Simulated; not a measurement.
**C5H7N: one species, many methods**

Aim: compute C5H7N with functionals from several rungs and with coupled cluster. The yardstick is the atomisation energy at the CCSD(T) limit.

Computed with an electronic-structure code, Gaussian basis. Level: functionals in def2-TZVPP, the program's frozen cores in correlated methods.

Plan: LDA (SPW92), PBE-D4, revPBE-D4, BLYP-D4, r2SCAN-D4, B97M-V, PBE0-D4, B3LYP-D4, r2SCANh-D4, r2SCAN0-D4, HSE06-D4, BHLYP-D4, CAM-B3LYP-D4, LC-ωPBE, ωB97X-V, ωB97M-V, B2PLYP, PBE-QIDH; CCSD(T)/def2-SVP; CCSD(T)/def2-TZVPP; MP2/def2-QZVPP; extrapolation to the limit; RPA on PBE.

## (1) The geometry

An earlier PBE0-D4 in a triple-zeta def2 set relaxation fixed the geometry.

SMILES `Cc1ccc[nH]1`, 13 atoms, charge 0, spin multiplicity 1.

Atoms are counted from 1 here; the program's logs count them from 0.

Bond lengths: C1–C2 1.484 Å, C1–H7 1.090 Å, C1–H8 1.095 Å, C1–H9 1.095 Å, C2–C3 1.373 Å, C2–N6 1.366 Å, C3–C4 1.418 Å, C3–H10 1.079 Å, C4–C5 1.369 Å, C4–H11 1.079 Å, C5–N6 1.366 Å, C5–H12 1.078 Å, N6–H13 1.004 Å. Angles: C2–C1–H7 109.7°, C2–C1–H8 112.1°, C2–C1–H9 112.1°, H7–C1–H8 107.6°, H7–C1–H9 107.6°, H8–C1–H9 107.6°, C1–C2–C3 131.1°, C1–C2–N6 122.0°, C3–C2–N6 106.9°, C2–C3–C4 107.9°, C2–C3–H10 125.2°, C4–C3–H10 126.9°, C3–C4–C5 107.2°, C3–C4–H11 127.0°, C5–C4–H11 125.8°, C4–C5–N6 107.6°, C4–C5–H12 131.1°, N6–C5–H12 121.3° and more.

As a file:

| atom | x (Å) | y (Å) | z (Å) |
| --- | --- | --- | --- |
| C1 | -0.3483 | -0.7458 | 1.7402 |
| C2 | -0.0262 | -0.2166 | 0.3915 |
| C3 | 0.9476 | -0.5734 | -0.5087 |
| C4 | 0.8110 | 0.2566 | -1.6503 |
| C5 | -0.2431 | 1.0977 | -1.4153 |
| N6 | -0.7395 | 0.8004 | -0.1775 |
| H7 | 0.3446 | -1.5469 | 1.9966 |
| H8 | -1.3620 | -1.1567 | 1.7893 |
| H9 | -0.2653 | 0.0239 | 2.5145 |
| H10 | 1.6799 | -1.3516 | -0.3569 |
| H11 | 1.4172 | 0.2386 | -2.5423 |
| H12 | -0.6772 | 1.8763 | -2.0213 |
| H13 | -1.5184 | 1.2626 | 0.2552 |

## (2) LDA

This LDA is Slater exchange with PW92 correlation.

Input file in.yaml:

```yaml
crystal:
  periodic: [false, false, false]
  atoms:
    - {symbol: C, position_ang: [-0.348341, -0.745784, 1.740233]}
    - {symbol: C, position_ang: [-0.026198, -0.216600, 0.391511]}
    - {symbol: C, position_ang: [0.947591, -0.573385, -0.508703]}
    - {symbol: C, position_ang: [0.811020, 0.256626, -1.650330]}
    - {symbol: C, position_ang: [-0.243088, 1.097668, -1.415323]}
    - {symbol: N, position_ang: [-0.739541, 0.800425, -0.177455]}
    - {symbol: H, position_ang: [0.344624, -1.546949, 1.996567]}
    - {symbol: H, position_ang: [-1.362042, -1.156726, 1.789303]}
    - {symbol: H, position_ang: [-0.265252, 0.023947, 2.514476]}
    - {symbol: H, position_ang: [1.679940, -1.351581, -0.356906]}
    - {symbol: H, position_ang: [1.417212, 0.238627, -2.542330]}
    - {symbol: H, position_ang: [-0.677155, 1.876321, -2.021342]}
    - {symbol: H, position_ang: [-1.518370, 1.262612, 0.255199]}
basis:
  gaussian: {orbitals: def2-TZVPP}
hamiltonian: {xc: lda}
output: {orbitals: {seedname: orbitals}}
```

Launch:

```
$ dft run in.yaml --threads 4 --pin off --events-out ev --progress --plain --max-ram 10444MiB
```

Further steps of the session: PBE-D4 (GGA); revPBE-D4 (GGA); BLYP-D4 (GGA); r2SCAN-D4 (meta-GGA); B97M-V (meta-GGA); B3LYP-D4 (hybrid); r2SCANh-D4 (hybrid); r2SCAN0-D4 (hybrid); HSE06-D4 (hybrid); BHLYP-D4 (hybrid); CAM-B3LYP-D4 (range-separated); LC-ωPBE (range-separated); ωB97X-V (range-separated); ωB97M-V (range-separated); B2PLYP (double hybrid); PBE-QIDH (double hybrid); CCSD(T) in def2-SVP; CCSD(T) in def2-TZVPP; MP2 in def2-QZVPP; RPA on PBE orbitals.

Q: Predict the results of all the runs planned. Wanted: atomisation energy, CCSD(T)/CBS; farthest beyond LDA; mean size of error, GGA; mean size of error, meta-GGA; mean size of error, hybrid; mean size of error, range-separated; mean size of error, double hybrid; gap, smallest and largest; T1 diagnostic.

As calculated:

| quantity | value |
| --- | --- |
| atomisation energy, CCSD(T)/CBS | 5716.3 kJ/mol |
| functionals within 28.6 kJ/mol (0.5 %) | r2SCANh-D4, ωB97X-V, B2PLYP |
| farthest beyond LDA | PBE-D4 (+223.0 kJ/mol) |
| mean size of error, GGA | 111.2 kJ/mol |
| mean size of error, meta-GGA | 38.1 kJ/mol |
| mean size of error, hybrid | 75.7 kJ/mol |
| mean size of error, range-separated | 41.4 kJ/mol |
| mean size of error, double hybrid | 28.0 kJ/mol |
| gap, smallest and largest | 4.90 eV (BLYP-D4), 11.46 eV (LC-ωPBE) |
| T1 diagnostic | 0.0106 |
| triples share of the correlation energy | 4.7 % |

What this shows: LDA overbinds by 927.8 kJ/mol (16 %). PBE-D4 misses by +223.0 kJ/mol. Double hybrids carry the basis error of their MP2 part in triple zeta, and no dispersion term here, so their miss is partly the set-up's. Taken by rung, double hybrid functionals do best (28.0 kJ/mol on average) and GGA ones worst beyond LDA (111.2 kJ/mol). The gap between the best rungs is small, so their order is not settled. The reference freezes the cores and leaves out relativity and excitations past (T), so misses under about 28.6 kJ/mol can't be ranked. Hartree-Fock recovers 73 % of the binding; the rest is correlation. CCSD(T) in def2-SVP is off by -223.9 kJ/mol, worse than the median functional, from the basis alone. Orbital gaps span 4.9 to 11.5 eV; exact exchange widens them. Against the measured enthalpy of formation, CCSD(T)/CBS is off by +19.4 kJ/mol and PBE-D4 by -203.6 kJ/mol. Left out at every level are anharmonicity, which would lower the calculated values a little, and the spin-orbit lowering of the C atoms, which would raise them a little; core-valence correlation, missing in the reference, would lower it.

**Sources of the measured values.**

From CRC Handbook of Chemistry and Physics, for the gas of C5H7N at 298.15 K: enthalpy of formation 74 kJ/mol.

Time and hardware: 23 of the runs behind this (inputs of 13 atoms) needed 1.4 s to 2.8 min of wall time each (median 3.1 s), on 4 threads of Intel Xeon 6975P-C. For example: revPBE-D4/def2-TZVPP single point, 1.6 s; LC-wPBE/def2-TZVPP single point, 2.2 s; r2SCANh-D4/def2-TZVPP single point, 3 s; r2SCAN-D4/def2-TZVPP single point, 3.4 s; wB97M-V/def2-TZVPP single point, 7.5 s; CCSD(T)/def2-TZVPP single point, 2.8 min. This isn't a like-for-like benchmark. The hosts were shared, so the times are rough. The program was a development build.
